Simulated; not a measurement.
Ge:
```
CELL_PARAMETERS angstrom
      0.00000     2.85010     2.85010
      2.85010     0.00000     2.85010
      2.85010     2.85010     0.00000
ATOMIC_POSITIONS crystal
  Ge 0.50000 0.50000 0.50000
  Ge 0.75000 0.75000 0.75000
```

Relaxed with PBE+D3(BJ). Special points in fractions of this cell's reciprocal vectors: Γ (0.000, 0.000, 0.000); X (0.500, 0.000, 0.500); U (0.625, 0.250, 0.625); K (0.375, 0.375, 0.750); L (0.500, 0.500, 0.500); W (0.500, 0.250, 0.750).

Task: List the band energies nearest the Fermi level at these points for PBE+D3(BJ) (plane waves, PAW).

Result: In eV from the Fermi level; about four levels below and three above (degenerate sets whole), none deeper than 8.9 eV; points with the same levels are listed once.

```tsv
k	below	above
Γ	-0.19 -0.01 -0.01 -0.01	2.52 2.52 2.52
X	-8.82 -8.82 -3.01 -3.01	0.76 0.76 9.31 9.31
U	-8.24 -4.23 -2.58	1.16 4.02 7.06
L	-7.51 -1.39 -1.39	0.10 3.71 3.71
W	-8.73 -8.73 -3.81 -3.81	4.22 4.22 4.68 4.68
```

Space group Fd-3m (diamond). The PBE+D3(BJ) relaxation kept the symmetry of its start. The volume moved by -23 % from the start of the relaxation. The measured gap is 0.79 eV (static lattice; measured zero-point renormalisation of 52 meV added back; as given in Anna Miglio, Véronique Brousseau-Couture, Emile Godbout et al., npj Computational Materials (2020), arXiv:2011.12765), which this level misses. The Fermi level of a semimetal is unsure by some 0.05 eV on such meshes. Scalar-relativistic: spin–orbit coupling is off unless named, which matters more the heavier the elements.

Potentials: the earlier of the program's two PAW sets.
